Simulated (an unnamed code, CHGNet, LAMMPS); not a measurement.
# Vacancy formation energy of bcc Li: levels of theory against measurement

Reference value: 0.4 eV (measured, not corrected to a static lattice, monovacancy; as tabulated in Riffe and Christensen (2024), arXiv:2406.09527).

```csv
level (code),value (eV)
MEAM library.meam-Li (LAMMPS),0.33
CHGNet 0.3.0,0.31
CHGNet-r²SCAN,0.18
PBE (unnamed code),___
r²SCAN (unnamed code),0.56
HSE06 (unnamed code),0.56
```

Task: What belongs in the gaps?

Result: 
- PBE (unnamed code), value (eV): 0.52

Differences against the reference: MEAM library.meam-Li -0.070 eV, CHGNet 0.3.0 -0.090 eV, CHGNet-r²SCAN -0.22 eV, PBE +0.12 eV, r²SCAN +0.16 eV, HSE06 +0.16 eV.

Leaving aside HSE06 (doubt noted below): Any of these levels can be the nearest once the reference is moved by up to 0.20 eV (a margin picked here for doubts on the reference and the settings, and for temperature and zero-point motion) and values within 0.033 eV count as equal.

Sites in the supercell: MEAM library.meam-Li 128, CHGNet 0.3.0 128, CHGNet-r²SCAN 128, PBE 54, r²SCAN 54, HSE06 54. HSE06: the k mesh is coarse. HSE06: exact exchange on metals is sensitive to the k mesh and can open a false gap. Each level is taken at its own relaxed cell. The unnamed code's density-functional and Hartree–Fock values are scalar-relativistic unless marked +SOC, with PAW data made under PBE.

Empirical potentials (MEAM library.meam-Li) are fitted to chosen data: where that held the value shown, agreement is built in, and what lay outside the fit can be far off. Machine-learned potentials (CHGNet 0.3.0, CHGNet-r²SCAN) are trained on DFT data: a solid inside that data is no test of them.

Differences are worked out from the printed values.
